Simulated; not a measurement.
# BSiN (triplet): trial inputs and their diagnosis

2 inputs are run for BSiN (triplet) as typed; the log has to tell whether the result can be used and what must change.

Method: the settings change from run to run; program: unnamed code, Gaussian basis.

24 further runs of the same task are left out: 10 that didn't finish, 14 set aside as unsound or not needed.

## Step 1: The system

The geometry is a PBE0/def2-TZVP stationary point (not a proven minimum).

3 atoms, charge 0, spin multiplicity 3.

Atoms are counted from 1 here; the program's logs count them from 0.

Bond lengths: B1–Si2 1.862 Å, Si2–N3 1.606 Å. Angles: B1–Si2–N3 180.0°.

## Step 2: Try 1

in.yaml reads:

```yaml
crystal:
  periodic: [false, false, false]
  atoms:
    - {symbol: B, position_ang: [0.000000, 0.000000, 1.776800]}
    - {symbol: Si, position_ang: [0.000000, 0.000000, -0.085500]}
    - {symbol: N, position_ang: [0.000000, 0.000000, -1.691300]}
basis:
  gaussian: {orbitals: cc-pVDZ, point_charges: [{charge: -1.00, position_ang: [4.397, 0.016, 0.365]}]}
magnetization: {spin_polarized: false, initial_magnetization: 2}
correlation: {active_space: {window: {electrons: 8, orbitals: 2}}}
scf: {lower_state_search: off}
```

Run with:

```console
$ dft run in.yaml --threads 1 --pin off --events-out ev --progress --plain --max-ram 2393MiB
```

What it wrote:

```text
Functional definition: HF
  name "HF"
  cite "Fock, Z. Phys. 61, 126 (1930) doi:10.1007/BF01340294"
  parent pbe
  exchange = exact_x
  correlation = 0
these checks for a lower state are left out or cut short: stability, starts, cluster_reference, orbital_swaps, neighbouring_geometries, increment
454 factors; integrals over basis functions are off by at most 1.1e-3 eV
mean field evaluation 1: about -9998.0755 eV, gradient 4.8e1 eV
mean field evaluation 2: about -9998.1369 eV, gradient 4.8e1 eV
mean field evaluation 4: about -10006.0363 eV, gradient 1.5e1 eV
mean field evaluation 8: about -10008.1488 eV, gradient 9.5e-1 eV
mean field evaluation 16: about -10008.2031 eV, gradient 2.0e-2 eV
mean field -10008.20310714 eV, -367.7946803836 hartree, gradient 3.0e-6 eV, S^2 2.000000; 0 other end points of the search recorded, 0 dependent functions left out
reference -10008.20310714 eV, -367.7946803836 hartree; 14, 12 occupied and 32, 34 virtual orbitals, 454 factors
Error: 8 electrons in 2 orbitals form no window around the highest filled level of the reference
```

Run time: 0.24 s. Hardware: 1 thread of Arm Neoverse V2, shared host.

What is wrong: The run stopped with an error. The active window can't be built from these electrons and orbitals. Cure: choose counts that fit the spin, the electrons and the basis.

## Step 3: Try 2

in.yaml reads:

```yaml
crystal:
  periodic: [false, false, false]
  atoms:
    - {symbol: B, position_ang: [0.000000, 0.000000, 1.776800]}
    - {symbol: Si, position_ang: [0.000000, 0.000000, -0.085500]}
    - {symbol: N, position_ang: [0.000000, 0.000000, -1.691300]}
basis:
  gaussian: {orbitals: STO-3G}
magnetization: {spin_polarized: false, initial_magnetization: 2}
correlation: {method: qcisd_t, electrons: valence}
scf: {lower_state_search: off}
```

Same command.

What it wrote:

```text
Error: YAML parse error: error: line 10 column 23: unknown variant `qcisd_t`, expected one of mp2, rpa, ccsd, ccsd_t, bccd, bccd_t, ccsdt, ccsdt_q, ccsdt_q_b, ccsdtq, fci, sc_nevpt2, fic_nevpt4_sd, fic_mrcisd_q, fic_mrcisd_q_relaxed
  --> <input>:10:23
   |
 8 |   gaussian: {orbitals: STO-3G}
 9 | magnetization: {spin_polarized: false, initial_magnetization: 2}
10 | correlation: {method: qcisd_t, electrons: valence}
   |                       ^ unknown variant `qcisd_t`, expected one of mp2, rpa, ccsd, ccsd_t, bccd, bccd_t, ccsdt, ccsdt_q, ccsdt_q_b, ccsdtq, fci, sc_nevpt2, fic_nevpt4_sd, fic_mrcisd_q, fic_mrcisd_q_relaxed
11 | scf: {lower_state_search: off}
   |
```

Wall time 0.03 s (1 thread of Arm Neoverse V2, shared host).

What is wrong: The run was refused. The method's name isn't one that the program knows. Cure: name one from the list in the message.

## Step 4: How the runs ended

```
try                level                ended                                                               cause    time
  1  CASSCF(8,2)/cc-pVDZ  stopped by an error  the active window can't be built from these electrons and orbitals  0.24 s
  2     'qcisd_t'/STO-3G              refused                  the method's name isn't one that the program knows  0.03 s
```

1 stopped by an error, 1 refused.
